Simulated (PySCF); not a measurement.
# C2HCl2F: a look at the electrons, part 2 of 4

For C2HCl2F, the scripts below pull one bond apart with RHF, UHF and CASSCF, analyse its density (charges, bond critical points, surface potential), see where an electron leaves and enters and treat its π system by CASSCF and NEVPT2.

PySCF 2.14.0; Gaussian basis, gas phase.

### Step 4. Density, bond paths and surface potential (PBE/6-31g*)

The input, input.py:

```python
import numpy as np
from pyscf import gto, scf, dft
from pyscf.scf import atom_ks, atom_hf
from scipy.linalg import block_diag

def solve(mol, dm0=None, hcore=None):
    mf = (dft.UKS if mol.spin else dft.RKS)(mol, xc='pbe')
    mf.grids.level = 3
    mf = mf.density_fit(auxbasis='def2-universal-jkfit')
    mf.conv_tol, mf.max_cycle = 1e-8, 80
    if hcore is not None:
        mf.get_hcore = lambda *args: hcore
    mf.kernel(dm0)
    if not mf.converged:
        mf = mf.newton().run(mf.mo_coeff, mf.mo_occ, max_cycle=30)
    assert mf.converged, 'SCF not converged'
    return mf

mol = gto.M(atom='''
F      0.32883     1.48008     0.00000
C      0.45836     0.15413     0.00000
Cl     2.09129    -0.36242     0.00000
C     -0.57529    -0.67895     0.00000
Cl    -2.19855    -0.13321     0.00000
H     -0.43440    -1.74609     0.00000
''', basis='6-31g*', charge=0, spin=0, verbose=4)
mf = solve(mol)
mf.analyze()
# spherically averaged free atoms, for the promolecule
atm = atom_ks.get_atm_nrks(mol, xc='pbe')
pro = block_diag(*[(atm[a[0]][2] * atm[a[0]][3]) @ atm[a[0]][2].T for a in mol._atom])
np.savez('result.npz', e=mf.e_tot, c=mf.mo_coeff, occ=mf.mo_occ, eps=mf.mo_energy, pro=pro, dip=mf.dip_moment(verbose=0), s2=mf.spin_square()[0])
```

Started as:

```sh
OMP_NUM_THREADS=1 python input.py
```

The program printed:

```text
[ENV] PYSCF_TMPDIR <dir>
[ENV] PYSCF_MAX_MEMORY 1375
[INPUT] verbose = 4
[INPUT] num. atoms = 6
[INPUT] num. electrons = 56
[INPUT] charge = 0
[INPUT] spin (= nelec alpha-beta = 2S) = 0
[INPUT] symmetry False subgroup None
[INPUT] Mole.unit = angstrom
[INPUT] Symbol           X                Y                Z      unit          X                Y                Z       unit  Magmom
[INPUT]  1 F      0.328830000000   1.480080000000   0.000000000000 AA    0.621398641541   2.796945842446   0.000000000000 Bohr   0.0
[INPUT]  2 C      0.458360000000   0.154130000000   0.000000000000 AA    0.866174866456   0.291263487579   0.000000000000 Bohr   0.0
[INPUT]  3 Cl     2.091290000000  -0.362420000000   0.000000000000 AA    3.951965347042  -0.684874542065   0.000000000000 Bohr   0.0
[INPUT]  4 C     -0.575290000000  -0.678950000000   0.000000000000 AA   -1.087140542201  -1.283029552273   0.000000000000 Bohr   0.0
[INPUT]  5 Cl    -2.198550000000  -0.133210000000   0.000000000000 AA   -4.154657371163  -0.251730417053   0.000000000000 Bohr   0.0
[INPUT]  6 H     -0.434400000000  -1.746090000000   0.000000000000 AA   -0.820897028511  -3.299631888842   0.000000000000 Bohr   0.0

nuclear repulsion = 258.480165581282
number of shells = 36
number of NR pGTOs = 187
number of NR cGTOs = 80
basis = 6-31g*
ecp = {}

******** <class 'pyscf.df.df_jk.DFRKS'> ********
method = DFRKS
initial guess = minao
damping factor = 0
level_shift factor = 0
DIIS = <class 'pyscf.scf.diis.CDIIS'>
diis_start_cycle = 1
diis_space = 8
diis_damp = 0
SCF conv_tol = 1e-08
SCF conv_tol_grad = None
SCF max_cycles = 80
direct_scf = False
XC library pyscf.dft.libxc version 7.0.0
    S. Lehtola, C. Steigemann, M. J.T. Oliveira, and M. A.L. Marques.,  SoftwareX 7, 1–5 (2018)
XC functionals = pbe
    J. P. Perdew, K. Burke, and M. Ernzerhof.,  Phys. Rev. Lett. 77, 3865 (1996)
    J. P. Perdew, K. Burke, and M. Ernzerhof.,  Phys. Rev. Lett. 78, 1396 (1997)
    J. P. Perdew, K. Burke, and M. Ernzerhof.,  Phys. Rev. Lett. 77, 3865 (1996)
    J. P. Perdew, K. Burke, and M. Ernzerhof.,  Phys. Rev. Lett. 78, 1396 (1997)
radial grids:
    Treutler-Ahlrichs [JCP 102, 346 (1995); DOI:10.1063/1.469408] (M4) radial grids

becke partition: Becke, JCP 88, 2547 (1988); DOI:10.1063/1.454033
pruning grids: <function nwchem_prune at 0x78ad68749ee0>
grids dens level: 3
symmetrized grids: False
atomic radii adjust function: <function treutler_atomic_radii_adjust at 0x78ad6874a3e0>
small_rho_cutoff = 0
Set gradient conv threshold to 0.0001
Initial guess from minao.
tot grids = 90072
init E= -1097.04110579896
  HOMO = -0.256157789716678  LUMO = -0.0585042459635221  gap/eV = 5.37843
cycle= 1 E= -1096.3574844881  delta_E= 0.684  |g|= 0.499  |ddm|= 2.84
  HOMO = -0.204360431091434  LUMO = -0.0431786410769326  gap/eV = 4.38598
cycle= 2 E= -1096.21721052662  delta_E= 0.14  |g|= 0.987  |ddm|= 1.18
  HOMO = -0.208553807459988  LUMO = -0.0247536033346809  gap/eV = 5.00146
cycle= 3 E= -1096.40248606092  delta_E= -0.185  |g|= 0.12  |ddm|= 0.833
  HOMO = -0.219928300643439  LUMO = -0.0380041322419671  gap/eV = 4.95041
cycle= 4 E= -1096.40553953705  delta_E= -0.00305  |g|= 0.0654  |ddm|= 0.202
  HOMO = -0.221019073905705  LUMO = -0.0383317398441316  gap/eV = 4.97118
cycle= 5 E= -1096.40657621282  delta_E= -0.00104  |g|= 0.0186  |ddm|= 0.0843
  HOMO = -0.219560545081619  LUMO = -0.0366638798077323  gap/eV = 4.97687
cycle= 6 E= -1096.40665072302  delta_E= -7.45e-05  |g|= 0.00474  |ddm|= 0.021
  HOMO = -0.219746755130643  LUMO = -0.0370794223891657  gap/eV = 4.97063
cycle= 7 E= -1096.40665632677  delta_E= -5.6e-06  |g|= 0.00127  |ddm|= 0.00766
  HOMO = -0.219728827601753  LUMO = -0.0370118343911976  gap/eV = 4.97198
cycle= 8 E= -1096.4066567661  delta_E= -4.39e-07  |g|= 0.00027  |ddm|= 0.00185
  HOMO = -0.219744519517898  LUMO = -0.0370291346052372  gap/eV = 4.97194
cycle= 9 E= -1096.40665678565  delta_E= -1.96e-08  |g|= 7.77e-05  |ddm|= 0.000484
  HOMO = -0.219739804547436  LUMO = -0.0370256012789789  gap/eV = 4.97191
cycle= 10 E= -1096.40665678763  delta_E= -1.97e-09  |g|= 1.51e-05  |ddm|= 0.00015
  HOMO = -0.219741373509438  LUMO = -0.0370268721835725  gap/eV = 4.97191
Extra cycle  E= -1096.40665678756  delta_E= 7.05e-11  |g|= 2.09e-05  |ddm|= 5.46e-05
converged SCF energy = -1096.40665678756
**** SCF Summaries ****
Total Energy =                       -1096.406656787556358
Nuclear Repulsion Energy =             258.480165581281881
One-electron Energy =                -2026.997616218188796
Two-electron Energy =                  672.110793849350443
Two-electron Coulomb Energy =          749.732485820085685
DFT Exchange-Correlation Energy =      -77.621691970735270
HOMO-LUMO gap [eV] =                     4.971914827029940
**** MO energy ****
MO #1   energy= -100.691969726191  occ= 2
MO #2   energy= -100.679539017258  occ= 2
MO #3   energy= -24.3145003909104  occ= 2
MO #4   energy= -10.042558179601   occ= 2
MO #5   energy= -9.96152848798522  occ= 2
MO #6   energy= -9.20804429948762  occ= 2
MO #7   energy= -9.19440976316219  occ= 2
MO #8   energy= -7.03377481828573  occ= 2
MO #9   energy= -7.02165616832376  occ= 2
MO #10  energy= -7.02152258779895  occ= 2
MO #11  energy= -7.02034487177075  occ= 2
MO #12  energy= -7.00832731304693  occ= 2
MO #13  energy= -7.00764858557967  occ= 2
MO #14  energy= -1.15715061753713  occ= 2
MO #15  energy= -0.834533220686781 occ= 2
MO #16  energy= -0.80863807526287  occ= 2
MO #17  energy= -0.678187355760684 occ= 2
MO #18  energy= -0.557784731630795 occ= 2
MO #19  energy= -0.485783416559512 occ= 2
MO #20  energy= -0.474467534480643 occ= 2
MO #21  energy= -0.437179802934032 occ= 2
MO #22  energy= -0.406525949964786 occ= 2
MO #23  energy= -0.359250621226026 occ= 2
MO #24  energy= -0.33689958069266  occ= 2
MO #25  energy= -0.318477989797599 occ= 2
MO #26  energy= -0.306569200040718 occ= 2
MO #27  energy= -0.285271224855444 occ= 2
MO #28  energy= -0.219741373509438 occ= 2
MO #29  energy= -0.0370268721835725 occ= 0
MO #30  energy= -0.0331551859998904 occ= 0
MO #31  energy= 0.0157388798040681 occ= 0
MO #32  energy= 0.0655265752041894 occ= 0
MO #33  energy= 0.170786858560148  occ= 0
MO #34  energy= 0.250194463643207  occ= 0
MO #35  energy= 0.306631314381889  occ= 0
MO #36  energy= 0.336740690596828  occ= 0
MO #37  energy= 0.359502692509154  occ= 0
MO #38  energy= 0.392319278310844  occ= 0
MO #39  energy= 0.39331885069994   occ= 0
MO #40  energy= 0.406220449890412  occ= 0
MO #41  energy= 0.406849750028121  occ= 0
MO #42  energy= 0.421659866625979  occ= 0
MO #43  energy= 0.451166628497872  occ= 0
MO #44  energy= 0.502649633043965  occ= 0
MO #45  energy= 0.544522676686651  occ= 0
MO #46  energy= 0.553624968012331  occ= 0
MO #47  energy= 0.697215719099737  occ= 0
MO #48  energy= 0.719200198165323  occ= 0
MO #49  energy= 0.759485427296869  occ= 0
MO #50  energy= 0.76056999171253   occ= 0
MO #51  energy= 0.768005215263781  occ= 0
MO #52  energy= 0.785616611965933  occ= 0
MO #53  energy= 0.791335410978895  occ= 0
MO #54  energy= 0.81945292149734   occ= 0
MO #55  energy= 0.824239193246695  occ= 0
MO #56  energy= 0.901239450243726  occ= 0
MO #57  energy= 0.950679750348956  occ= 0
MO #58  energy= 0.973055177877666  occ= 0
MO #59  energy= 1.00565915193491   occ= 0
MO #60  energy= 1.05816764658003   occ= 0
MO #61  energy= 1.11664381429504   occ= 0
...
******** <class 'pyscf.scf.atom_ks.AtomSphAverageRKS'> ********
method = AtomSphAverageRKS
initial guess = vsap
damping factor = 0
level_shift factor = 0
diis_start_cycle = 1
diis_space = 12
SCF conv_tol = 1e-09
SCF conv_tol_grad = None
SCF max_cycles = 50
direct_scf = True
direct_scf_tol = 1e-13
XC library pyscf.dft.libxc version 7.0.0
    S. Lehtola, C. Steigemann, M. J.T. Oliveira, and M. A.L. Marques.,  SoftwareX 7, 1–5 (2018)
XC functionals = pbe
    J. P. Perdew, K. Burke, and M. Ernzerhof.,  Phys. Rev. Lett. 77, 3865 (1996)
    J. P. Perdew, K. Burke, and M. Ernzerhof.,  Phys. Rev. Lett. 78, 1396 (1997)
    J. P. Perdew, K. Burke, and M. Ernzerhof.,  Phys. Rev. Lett. 77, 3865 (1996)
    J. P. Perdew, K. Burke, and M. Ernzerhof.,  Phys. Rev. Lett. 78, 1396 (1997)
radial grids:
    Treutler-Ahlrichs [JCP 102, 346 (1995); DOI:10.1063/1.469408] (M4) radial grids

becke partition: Becke, JCP 88, 2547 (1988); DOI:10.1063/1.454033
pruning grids: <function nwchem_prune at 0x78ad68749ee0>
grids dens level: 3
symmetrized grids: False
atomic radii adjust function: <function treutler_atomic_radii_adjust at 0x78ad6874a3e0>
User specified grid scheme (100, 434)
small_rho_cutoff = 0
Set gradient conv threshold to 3.16228e-05
tot grids = 25232
init E= 158.891359285094
cycle= 1 E= 158.891054852956  delta_E= -0.000304  |g|=    0  |ddm|= 0.0491
cycle= 2 E= 158.891065727067  delta_E= 1.09e-05  |g|=    0  |ddm|= 0.0351
cycle= 3 E= 158.890879414189  delta_E= -0.000186  |g|=    0  |ddm|= 0.0175
cycle= 4 E= 158.890879416479  delta_E= 2.29e-09  |g|=    0  |ddm|= 0.000522
cycle= 5 E= 158.890879375244  delta_E= -4.12e-08  |g|=    0  |ddm|= 0.000269
cycle= 6 E= 158.890879375245  delta_E= 7.11e-13  |g|=    0  |ddm|= 8e-06
Extra cycle  E= 158.890879375245  delta_E= 5.4e-13  |g|=    0  |ddm|= 8.27e-06
Atomic HF for atom  F  converged. SCF energy = 158.890879375245

******** <class 'pyscf.scf.atom_ks.AtomSphAverageRKS'> ********
method = AtomSphAverageRKS
initial guess = vsap
damping factor = 0
level_shift factor = 0
diis_start_cycle = 1
diis_space = 12
SCF conv_tol = 1e-09
SCF conv_tol_grad = None
SCF max_cycles = 50
direct_scf = True
direct_scf_tol = 1e-13
XC library pyscf.dft.libxc version 7.0.0
    S. Lehtola, C. Steigemann, M. J.T. Oliveira, and M. A.L. Marques.,  SoftwareX 7, 1–5 (2018)
XC functionals = pbe
    J. P. Perdew, K. Burke, and M. Ernzerhof.,  Phys. Rev. Lett. 77, 3865 (1996)
    J. P. Perdew, K. Burke, and M. Ernzerhof.,  Phys. Rev. Lett. 78, 1396 (1997)
    J. P. Perdew, K. Burke, and M. Ernzerhof.,  Phys. Rev. Lett. 77, 3865 (1996)
    J. P. Perdew, K. Burke, and M. Ernzerhof.,  Phys. Rev. Lett. 78, 1396 (1997)
radial grids:
    Treutler-Ahlrichs [JCP 102, 346 (1995); DOI:10.1063/1.469408] (M4) radial grids

becke partition: Becke, JCP 88, 2547 (1988); DOI:10.1063/1.454033
pruning grids: <function nwchem_prune at 0x78ad68749ee0>
grids dens level: 3
symmetrized grids: False
atomic radii adjust function: <function treutler_atomic_radii_adjust at 0x78ad6874a3e0>
User specified grid scheme (100, 434)
small_rho_cutoff = 0
Set gradient conv threshold to 3.16228e-05
tot grids = 24752
init E= 220.766521434276
cycle= 1 E= 220.756150168988  delta_E= -0.0104  |g|=    0  |ddm|= 0.416
cycle= 2 E= 220.752754815462  delta_E= -0.0034  |g|=    0  |ddm|= 0.229
cycle= 3 E= 220.751071793226  delta_E= -0.00168  |g|=    0  |ddm|= 0.115
cycle= 4 E= 220.750932544326  delta_E= -0.000139  |g|=    0  |ddm|= 0.0462
cycle= 5 E= 220.750864817417  delta_E= -6.77e-05  |g|=    0  |ddm|= 0.0231
cycle= 6 E= 220.75085910386  delta_E= -5.71e-06  |g|=    0  |ddm|= 0.00934
cycle= 7 E= 220.750856337379  delta_E= -2.77e-06  |g|=    0  |ddm|= 0.00467
cycle= 8 E= 220.75085610278  delta_E= -2.35e-07  |g|=    0  |ddm|= 0.00189
cycle= 9 E= 220.750855989294  delta_E= -1.13e-07  |g|=    0  |ddm|= 0.000946
cycle= 10 E= 220.75085597966  delta_E= -9.63e-09  |g|=    0  |ddm|= 0.000384
cycle= 11 E= 220.750855975  delta_E= -4.66e-09  |g|=    0  |ddm|= 0.000192
cycle= 12 E= 220.750855974446  delta_E= -5.54e-10  |g|=    0  |ddm|= 3.37e-05
Extra cycle  E= 220.750855974409  delta_E= -3.77e-11  |g|=    0  |ddm|= 2.4e-05
Atomic HF for atom  C  converged. SCF energy = 220.750855974409

******** <class 'pyscf.scf.atom_ks.AtomSphAverageRKS'> ********
method = AtomSphAverageRKS
initial guess = vsap
damping factor = 0
level_shift factor = 0
diis_start_cycle = 1
diis_space = 12
SCF conv_tol = 1e-09
SCF conv_tol_grad = None
SCF max_cycles = 50
direct_scf = True
direct_scf_tol = 1e-13
XC library pyscf.dft.libxc version 7.0.0
    S. Lehtola, C. Steigemann, M. J.T. Oliveira, and M. A.L. Marques.,  SoftwareX 7, 1–5 (2018)
XC functionals = pbe
    J. P. Perdew, K. Burke, and M. Ernzerhof.,  Phys. Rev. Lett. 77, 3865 (1996)
    J. P. Perdew, K. Burke, and M. Ernzerhof.,  Phys. Rev. Lett. 78, 1396 (1997)
    J. P. Perdew, K. Burke, and M. Ernzerhof.,  Phys. Rev. Lett. 77, 3865 (1996)
    J. P. Perdew, K. Burke, and M. Ernzerhof.,  Phys. Rev. Lett. 78, 1396 (1997)
radial grids:
    Treutler-Ahlrichs [JCP 102, 346 (1995); DOI:10.1063/1.469408] (M4) radial grids

becke partition: Becke, JCP 88, 2547 (1988); DOI:10.1063/1.454033
pruning grids: <function nwchem_prune at 0x78ad68749ee0>
grids dens level: 3
symmetrized grids: False
atomic radii adjust function: <function treutler_atomic_radii_adjust at 0x78ad6874a3e0>
User specified grid scheme (100, 434)
small_rho_cutoff = 0
Set gradient conv threshold to 3.16228e-05
tot grids = 23744
init E= -201.432321346078
cycle= 1 E= -201.432871717849  delta_E= -0.00055  |g|=    0  |ddm|= 0.127
cycle= 2 E= -201.433010087343  delta_E= -0.000138  |g|=    0  |ddm|= 0.0996
cycle= 3 E= -201.433257260082  delta_E= -0.000247  |g|=    0  |ddm|= 0.0497
cycle= 4 E= -201.433258658425  delta_E= -1.4e-06  |g|=    0  |ddm|= 0.00994
cycle= 5 E= -201.433261125645  delta_E= -2.47e-06  |g|=    0  |ddm|= 0.00497
cycle= 6 E= -201.433261139517  delta_E= -1.39e-08  |g|=    0  |ddm|= 0.00099
cycle= 7 E= -201.433261163952  delta_E= -2.44e-08  |g|=    0  |ddm|= 0.000495
cycle= 8 E= -201.433261164281  delta_E= -3.29e-10  |g|=    0  |ddm|= 3.41e-05
Extra cycle  E= -201.433261164301  delta_E= -1.96e-11  |g|=    0  |ddm|= 3.71e-05
Atomic HF for atom  Cl  converged. SCF energy = -201.433261164301

******** <class 'pyscf.scf.atom_ks.AtomSphAverageRKS'> ********
method = AtomSphAverageRKS
initial guess = vsap
damping factor = 0
level_shift factor = 0
diis_start_cycle = 1
diis_space = 12
SCF conv_tol = 1e-09
SCF conv_tol_grad = None
SCF max_cycles = 50
direct_scf = True
direct_scf_tol = 1e-13
XC library pyscf.dft.libxc version 7.0.0
    S. Lehtola, C. Steigemann, M. J.T. Oliveira, and M. A.L. Marques.,  SoftwareX 7, 1–5 (2018)
XC functionals = pbe
    J. P. Perdew, K. Burke, and M. Ernzerhof.,  Phys. Rev. Lett. 77, 3865 (1996)
    J. P. Perdew, K. Burke, and M. Ernzerhof.,  Phys. Rev. Lett. 78, 1396 (1997)
    J. P. Perdew, K. Burke, and M. Ernzerhof.,  Phys. Rev. Lett. 77, 3865 (1996)
    J. P. Perdew, K. Burke, and M. Ernzerhof.,  Phys. Rev. Lett. 78, 1396 (1997)
radial grids:
    Treutler-Ahlrichs [JCP 102, 346 (1995); DOI:10.1063/1.469408] (M4) radial grids

becke partition: Becke, JCP 88, 2547 (1988); DOI:10.1063/1.454033
pruning grids: <function nwchem_prune at 0x78ad68749ee0>
grids dens level: 3
symmetrized grids: False
atomic radii adjust function: <function treutler_atomic_radii_adjust at 0x78ad6874a3e0>
User specified grid scheme (100, 434)
small_rho_cutoff = 0
Set gradient conv threshold to 3.16228e-05
tot grids = 26240
init E= 258.031755326326
cycle= 1 E= 258.02516190977  delta_E= -0.00659  |g|=    0  |ddm|= 0.175
cycle= 2 E= 258.025127527023  delta_E= -3.44e-05  |g|=    0  |ddm|= 0.0125
cycle= 3 E= 258.025127214822  delta_E= -3.12e-07  |g|=    0  |ddm|= 0.00119
cycle= 4 E= 258.025127212077  delta_E= -2.74e-09  |g|=    0  |ddm|= 0.000112
cycle= 5 E= 258.025127212058  delta_E= -1.94e-11  |g|=    0  |ddm|= 5.26e-06
Extra cycle  E= 258.025127212053  delta_E= -4.95e-12  |g|=    0  |ddm|= 4.73e-06
Atomic HF for atom  H  converged. SCF energy = 258.025127212053
```

Run time: 5.8 s. Hardware: 1 thread of AMD EPYC 9R45 (Zen 5), shared host; peak memory 0.34 GiB.

The free atoms at the end serve only for the promolecule density; their printed energies are not used.

### Step 5. Post-processing

Deformation density: the molecule less spherical free atoms.

C4–H6: +0.67 e/Å³ at the bond critical point (bond length 1.08 Å, Mayer order 0.9). C2–C4: +0.66 e/Å³ at the bond critical point (bond length 1.33 Å, Mayer order 1.7). C2–Cl3: +0.22 e/Å³ at the bond critical point (bond length 1.71 Å, Mayer order 1.1). C4–Cl5: +0.18 e/Å³ at the bond critical point (bond length 1.71 Å, Mayer order 1.1). F1–C2: +0.02 e/Å³ at the bond critical point (bond length 1.33 Å, Mayer order 1.0). In all, 1.3 electrons are displaced relative to the promolecule. A small or negative value marks a very polar bond or one between electron-rich atoms, whose free-atom densities already overlap strongly.

Topology of the density (QTAIM).

6 nuclei, 5 bond, 0 ring and 0 cage critical points: 6 − 5 + 0 − 0 = 1, as the Poincaré–Hopf relation requires.

```json
{"bond": "C2–C4", "length (Å)": "1.328", "ρ (a.u.)": "0.345", "∇²ρ (a.u.)": "−1.01", "ε": "0.57", "H (a.u.)": "−0.405"}
{"bond": "C4–H6", "length (Å)": "1.076", "ρ (a.u.)": "0.281", "∇²ρ (a.u.)": "−1.02", "ε": "0.04", "H (a.u.)": "−0.290"}
{"bond": "F1–C2", "length (Å)": "1.332", "ρ (a.u.)": "0.270", "∇²ρ (a.u.)": "+0.09", "ε": "0.15", "H (a.u.)": "−0.385"}
{"bond": "C2–Cl3", "length (Å)": "1.713", "ρ (a.u.)": "0.213", "∇²ρ (a.u.)": "−0.32", "ε": "0.11", "H (a.u.)": "−0.156"}
{"bond": "C4–Cl5", "length (Å)": "1.713", "ρ (a.u.)": "0.207", "∇²ρ (a.u.)": "−0.30", "ε": "0.07", "H (a.u.)": "−0.150"}
```

Polar or intermediate (positive Laplacian, negative energy density H): ρ = 0.270, ∇²ρ = +0.09, H = −0.385 a.u.

On the 0.001 a.u. surface of the density.

The lowest local ionisation energy is 8.8 eV, off the molecular plane, over Cl5 (2.1 Å), and at symmetry-equivalent points. Further minima include 8.9 eV, off the molecular plane, over C4 (2.0 Å), and at symmetry-equivalent points; 9.3 eV, off the molecular plane, over Cl3 (2.1 Å), and at symmetry-equivalent points. For comparison, the highest occupied orbital lies at −6.0 eV.

[end of part 2 of 4]
